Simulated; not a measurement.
**PbCl₂ (Pnma, No. 62)**

These are PBE-D3(BJ) (plane waves, PAW) values and carry that method's errors.

Settings: plane-wave cutoff 520 eV, 8×6×4 k mesh (along the axes of the cell as run), Fermi–Dirac smearing 0.01 eV, scalar-relativistic PAW data made under PBE.

Cell: relaxed at this level.

* **equilibrium volume per atom**: 26.21 Å³/atom
* **bulk modulus B0**: 28.0 GPa
* **band gap**: 3.85 eV
* **smallest direct gap on the k points sampled**: 4.01 eV
* **Γ–Γ gap**: 4.24 eV
* **pressure derivative B′ of the bulk modulus**: 7.5

Measured, for comparison: band gap 4.86 eV (temperature not stated, no zero-point or thermal correction; as tabulated in Jishi et al. (2016), arXiv:1606.03425).

Note: the bulk modulus comes from volumes at which shape and atoms were relaxed.

Spin–orbit coupling is not included; with these elements it can move the gap by several tenths of an eV or more.

Computed values are for the static lattice.

Cost on a shared machine: about 60 core-minutes (a rough figure).
